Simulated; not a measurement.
# BN (singlet): wave-function methods side by side at distance B1–N2 = 1.262 Å, 6-31G, part 2 of 2

Gaussian basis; 6-31G, core rule «outside noble gas», up to 2 orbitals frozen. The steps go on from the part before.

## (12) CASSCF and MRCISD+Q, 2 electrons in 2 orbitals

in.yaml reads:

```yaml
crystal:
  periodic: [false, false, false]
  atoms:
    - {symbol: B, position_ang: [0.000000, 0.000000, 0.000000]}
    - {symbol: N, position_ang: [0.000000, 0.000000, 1.261538]}
basis:
  gaussian: {orbitals: 6-31G}
correlation: {method: fic_mrcisd_q, electrons: outside_noble_gas, active_space: {window: {electrons: 2, orbitals: 2}}}
```

The run is started by

```
> dft run in.yaml --threads 1 --pin off --events-out ev --progress --plain --max-ram 2393MiB
```

What it wrote, shortened:

```text
Functional definition: HF
  name "HF"
  cite "Fock, Z. Phys. 61, 126 (1930) doi:10.1007/BF01340294"
  parent pbe
[...]
258 factors; integrals over basis functions are off by at most 1.2e-4 eV
[...]
mean field -2145.68276213 eV, -78.8523871122 hartree, gradient 9.6e-7 eV, S^2 0.000000; 8 other end points of the search recorded, 0 dependent functions left out; unrestricted orbitals would lower it
reference -2145.68276213 eV, -78.8523871122 hartree; 6, 6 occupied and 12, 12 virtual orbitals, 258 factors
state -2147.80481995 eV, -78.9303712988 hartree
contracted CI cycle   1: correlation 0.00000000 eV, 0.0000000000 hartree, residual 1.55e1 eV
contracted CI cycle   2: correlation -3.55583193 eV, -0.1306744131 hartree, residual 3.27e0 eV
contracted CI cycle   3: correlation -3.84429860 eV, -0.1412753680 hartree, residual 1.57e0 eV
[...]
contracted CI cycle   6: correlation -3.92728231 eV, -0.1443249629 hartree, residual 3.48e-1 eV
contracted CI cycle   7: correlation -3.93119561 eV, -0.1444687742 hartree, residual 1.81e-1 eV
contracted CI cycle   8: correlation -3.93198919 eV, -0.1444979377 hartree, residual 7.24e-2 eV
contracted CI cycle   9: correlation -3.93213229 eV, -0.1445031963 hartree, residual 3.63e-2 eV
contracted CI cycle  10: correlation -3.93217930 eV, -0.1445049240 hartree, residual 1.95e-2 eV
contracted CI cycle  11: correlation -3.93219130 eV, -0.1445053651 hartree, residual 8.62e-3 eV
contracted CI cycle  12: correlation -3.93219345 eV, -0.1445054438 hartree, residual 3.87e-3 eV
contracted CI cycle  13: correlation -3.93219392 eV, -0.1445054611 hartree, residual 1.69e-3 eV
contracted CI cycle  14: correlation -3.93219400 eV, -0.1445054643 hartree, residual 7.50e-4 eV
state -2147.80481995 eV, -78.9303712988 hartree; corrected -2152.22179990 eV, -79.0926923178 hartree
Total energy: -2152.22179990 eV, -79.0926923178 hartree
```

Run time: 0.33 s. Hardware: 1 thread of Arm Neoverse V2, shared host.

From the report: 4 determinants; active occupations 1.50, 0.50.

## (13) CASSCF and NEVPT2, 2 electrons in 2 orbitals

in.yaml reads:

```yaml
crystal:
  periodic: [false, false, false]
  atoms:
    - {symbol: B, position_ang: [0.000000, 0.000000, 0.000000]}
    - {symbol: N, position_ang: [0.000000, 0.000000, 1.261538]}
basis:
  gaussian: {orbitals: 6-31G}
correlation: {method: sc_nevpt2, electrons: outside_noble_gas, active_space: {window: {electrons: 2, orbitals: 2}}}
```

The command is unchanged.

What it wrote:

```text
Functional definition: HF
  name "HF"
  cite "Fock, Z. Phys. 61, 126 (1930) doi:10.1007/BF01340294"
  parent pbe
  exchange = exact_x
  correlation = 0
258 factors; integrals over basis functions are off by at most 1.2e-4 eV
mean field evaluation 1: about -2140.3989 eV, gradient 4.3e1 eV
mean field evaluation 2: about -2140.4025 eV, gradient 4.3e1 eV
mean field evaluation 4: about -2145.5617 eV, gradient 2.0e0 eV
mean field evaluation 8: about -2145.6826 eV, gradient 9.9e-2 eV
mean field evaluation 16: about -2143.3646 eV, gradient 1.0e1 eV
mean field evaluation 32: about -2145.1926 eV, gradient 4.4e0 eV
mean field evaluation 64: about -2144.3856 eV, gradient 5.8e-4 eV
mean field -2145.68276213 eV, -78.8523871122 hartree, gradient 9.6e-7 eV, S^2 0.000000; 8 other end points of the search recorded, 0 dependent functions left out; unrestricted orbitals would lower it
reference -2145.68276213 eV, -78.8523871122 hartree; 6, 6 occupied and 12, 12 virtual orbitals, 258 factors
state -2147.80481995 eV, -78.9303712988 hartree
state -2147.80481995 eV, -78.9303712988 hartree; corrected -2151.51979789 eV, -79.0668942201 hartree
Total energy: -2151.51979789 eV, -79.0668942201 hartree
```

Wall time 0.24 s (1 thread of Arm Neoverse V2, shared host).

From the report: 4 determinants; active occupations 1.50, 0.50.

## (14) CASSCF and MRCISD+Q, 8 electrons in 8 orbitals

in.yaml reads:

```yaml
crystal:
  periodic: [false, false, false]
  atoms:
    - {symbol: B, position_ang: [0.000000, 0.000000, 0.000000]}
    - {symbol: N, position_ang: [0.000000, 0.000000, 1.261538]}
basis:
  gaussian: {orbitals: 6-31G}
correlation: {method: fic_mrcisd_q, electrons: outside_noble_gas, active_space: {window: {electrons: 8, orbitals: 8}, shells: [{species: B, l: s, shell: 2}, {species: B, l: p, shell: 2}, {species: "N", l: s, shell: 2}, {species: "N", l: p, shell: 2}]}}
```

Same command.

What it wrote, shortened:

```text
Functional definition: HF
  name "HF"
  cite "Fock, Z. Phys. 61, 126 (1930) doi:10.1007/BF01340294"
  parent pbe
[...]
405 factors; integrals over basis functions are off by at most 7.3e-8 eV
[...]
mean field -2145.68282873 eV, -78.8523895599 hartree, gradient 9.5e-7 eV, S^2 0.000000; 8 other end points of the search recorded, 0 dependent functions left out; unrestricted orbitals would lower it
reference -2145.68282873 eV, -78.8523895599 hartree; 6, 6 occupied and 12, 12 virtual orbitals, 405 factors
state -2151.49147672 eV, -79.0658534360 hartree
contracted CI cycle   1: correlation 0.00000000 eV, 0.0000000000 hartree, residual 8.42e0 eV
contracted CI cycle   2: correlation -1.06717285 eV, -0.0392178787 hartree, residual 1.79e0 eV
contracted CI cycle   3: correlation -1.10879742 eV, -0.0407475536 hartree, residual 4.98e-1 eV
contracted CI cycle   4: correlation -1.11171335 eV, -0.0408547119 hartree, residual 1.34e-1 eV
contracted CI cycle   5: correlation -1.11195850 eV, -0.0408637211 hartree, residual 3.12e-2 eV
contracted CI cycle   6: correlation -1.11197238 eV, -0.0408642313 hartree, residual 6.82e-3 eV
contracted CI cycle   7: correlation -1.11197302 eV, -0.0408642549 hartree, residual 1.61e-3 eV
contracted CI cycle   8: correlation -1.11197306 eV, -0.0408642562 hartree, residual 3.81e-4 eV
state -2151.49147672 eV, -79.0658534360 hartree; corrected -2152.62558752 eV, -79.1075312392 hartree
Total energy: -2152.62558752 eV, -79.1075312392 hartree
Checks for a lower state left out: starts, orbital_swaps
```

It took 2.3 s on 1 thread of Arm Neoverse V2, shared host.

From the report: 1,284 determinants; active occupations 1.99, 1.91, 1.91, 1.71, 0.29, 0.09, 0.09, 0.01.

## (15) CASSCF and NEVPT2, 8 electrons in 8 orbitals

in.yaml reads:

```yaml
crystal:
  periodic: [false, false, false]
  atoms:
    - {symbol: B, position_ang: [0.000000, 0.000000, 0.000000]}
    - {symbol: N, position_ang: [0.000000, 0.000000, 1.261538]}
basis:
  gaussian: {orbitals: 6-31G}
correlation: {method: sc_nevpt2, electrons: outside_noble_gas, active_space: {window: {electrons: 8, orbitals: 8}, shells: [{species: B, l: s, shell: 2}, {species: B, l: p, shell: 2}, {species: "N", l: s, shell: 2}, {species: "N", l: p, shell: 2}]}}
```

The command is unchanged.

What it wrote, shortened:

```text
Functional definition: HF
  name "HF"
  cite "Fock, Z. Phys. 61, 126 (1930) doi:10.1007/BF01340294"
  parent pbe
[...]
405 factors; integrals over basis functions are off by at most 7.3e-8 eV
[...]
mean field -2145.68282873 eV, -78.8523895599 hartree, gradient 9.5e-7 eV, S^2 0.000000; 8 other end points of the search recorded, 0 dependent functions left out; unrestricted orbitals would lower it
reference -2145.68282873 eV, -78.8523895599 hartree; 6, 6 occupied and 12, 12 virtual orbitals, 405 factors
state -2151.49147672 eV, -79.0658534360 hartree
state -2151.49147672 eV, -79.0658534360 hartree; corrected -2152.32947493 eV, -79.0966493023 hartree
Total energy: -2152.32947493 eV, -79.0966493023 hartree
Checks for a lower state left out: starts, orbital_swaps
```

Run time: 1.8 s. Hardware: 1 thread of Arm Neoverse V2, shared host.

From the report: 1,284 determinants; active occupations 1.99, 1.91, 1.91, 1.71, 0.29, 0.09, 0.09, 0.01.

## (16) Full CI

in.yaml reads:

```yaml
crystal:
  periodic: [false, false, false]
  atoms:
    - {symbol: B, position_ang: [0.000000, 0.000000, 0.000000]}
    - {symbol: N, position_ang: [0.000000, 0.000000, 1.261538]}
basis:
  gaussian: {orbitals: 6-31G}
correlation: {method: fci, electrons: outside_noble_gas}
```

The command is unchanged.

What it wrote, shortened:

```text
Functional definition: HF
  name "HF"
  cite "Fock, Z. Phys. 61, 126 (1930) doi:10.1007/BF01340294"
  parent pbe
[...]
405 factors; integrals over basis functions are off by at most 7.3e-8 eV
[...]
mean field -2145.68282873 eV, -78.8523895599 hartree, gradient 9.5e-7 eV, S^2 0.000000; 8 other end points of the search recorded, 0 dependent functions left out; unrestricted orbitals would lower it
determinant -2145.68282873 eV, -78.8523895599 hartree, with singles and doubles -2152.03008198 eV, -79.0856468145 hartree
determinant -2144.38199531 eV, -78.8045848134 hartree, with singles and doubles -2148.16092193 eV, -78.9434578052 hartree
unrestricted determinant -2148.11787888 eV, -78.9418760023 hartree, S^2 1.3498
2 core orbitals not correlated: weight in the atoms' cores, before any rotation towards them, 1.000 or more for the frozen orbitals, at most 0.000 for the correlated occupied ones
reference -2145.68282873 eV, -78.8523895599 hartree; 4, 4 occupied and 12, 12 virtual orbitals, 405 factors
state -2152.64556489 eV, -79.1082653940 hartree
Total energy: -2152.64556489 eV, -79.1082653940 hartree
```

It took 4.7 s on 1 thread of Arm Neoverse V2, shared host.

From the report: 828,944 determinants, symmetry A1.

## (17) How many determinants matter

Natural occupations of the FCI state about the gap (report; correlated orbitals 1 to 10): 1.980, 1.896, 1.896, 1.673, 0.316, 0.097, 0.097, 0.015, 0.007, 0.007. The count of effectively unpaired electrons, Σ n²(2 − n)², is 0.73; a single determinant of this spin has 0.

## (18) All levels against the top one

The yardstick is full CI for this spin, exact in this basis with these frozen cores. Rows without a time come out of other runs: HF, MP2 and CCSD of CCSD(T), CCSDT of CCSDT(Q), CASSCF and MRCISD of the multireference runs.

Differences are taken before rounding.

```tsv
method	energy from the lowest RHF (meV)	from FCI (meV)	time
RHF	0.0	+6962.8	
RMP2	-6391.5	+571.3	
UMP2	-5504.6	+1458.2	
CISD	-5625.9	+1336.9	0.21 s
RCCSD	-6328.3	+634.6	
UCCSD	-6466.9	+495.9	
RCCSD(T)	-7084.4	-121.6	0.42 s
UCCSD(T)	-6647.1	+315.7	0.9 s
BCCD(T)	-6955.5	+7.3	0.48 s
RCCSDT	-6933.3	+29.5	
UCCSDT	-6857.4	+105.4	
CISDTQ	-6820.8	+142.0	0.94 s
RCCSDT(Q)	-6992.2	-29.4	0.72 s
UCCSDT(Q)	-6970.4	-7.6	6 s
RCCSDTQ	-6955.0	+7.8	3.3 s
UCCSDTQ	-6953.4	+9.4	23 s
CASSCF pair	-2122.1	+4840.7	
NEVPT2 pair	-5837.0	+1125.8	0.24 s
MRCISD pair	-6054.3	+908.6	
MRCISD+Q pair	-6539.0	+423.8	0.33 s
CASSCF valence	-5808.7	+1154.1	
NEVPT2 valence	-6646.7	+316.1	1.8 s
MRCISD valence	-6920.7	+42.1	
MRCISD+Q valence	-6942.8	+20.0	2.3 s
FCI	-6962.8	0	4.7 s
```

Among the levels timed on like hardware and quicker than the yardstick, those that no quicker one beats, quickest first: CISD (0.21 s, +1336.9 meV); NEVPT2 pair (0.24 s, +1125.8 meV); MRCISD+Q pair (0.33 s, +423.8 meV); RCCSD(T) (0.42 s, -121.6 meV); BCCD(T) (0.48 s, +7.3 meV). Runs this short are mostly start-up, so their order is noise.

Left out of the table: UHF (another determinant or state than the rows shown).


## (19) Results

The summary covers parts 1 to 2.

```
                         quantity                                                                                      value
          FCI from the RHF energy                                                                                 -6.9628 eV
                    RMP2 from FCI                                                                                 +571.3 meV
                    UMP2 from FCI                                                                                +1458.2 meV
                   RCCSD from FCI                                                                                 +634.6 meV
                RCCSD(T) from FCI                                                                                 -121.6 meV
                UCCSD(T) from FCI                                                                                 +315.7 meV
               RCCSDT(Q) from FCI                                                                                  -29.4 meV
               UCCSDT(Q) from FCI                                                                                   -7.6 meV
             NEVPT2 pair from FCI                                                                                +1125.8 meV
           MRCISD+Q pair from FCI                                                                                 +423.8 meV
          NEVPT2 valence from FCI                                                                                 +316.1 meV
levels within 1 kcal/mol (43 meV)  BCCD(T), RCCSDT, RCCSDT(Q), UCCSDT(Q), RCCSDTQ, UCCSDTQ, MRCISD valence, MRCISD+Q valence
                    T1 diagnostic                                                                                      0.101
   effectively unpaired electrons                                                                                       0.73
```

In words: RCCSD(T) lands -121.6 meV from the yardstick (1.7 % of the correlation energy). CCSD(T) misses by -121.6 meV on the restricted determinant and by +315.7 meV on the unrestricted one; the two need not hold the same state or core. RCCSD(T), RCCSDT(Q), UCCSDT(Q) fall below full CI: unrestricted runs freeze a spin-polarised core, another one than full CI's, and coupled cluster isn't variational. The occupations show some static correlation. Of the multireference levels listed MRCISD+Q valence comes nearest in total energy (+20.0 meV), which doesn't show that its space is the better one. Coupled cluster took another determinant than the lowest Hartree-Fock one. These misses are within one basis, not against nature.
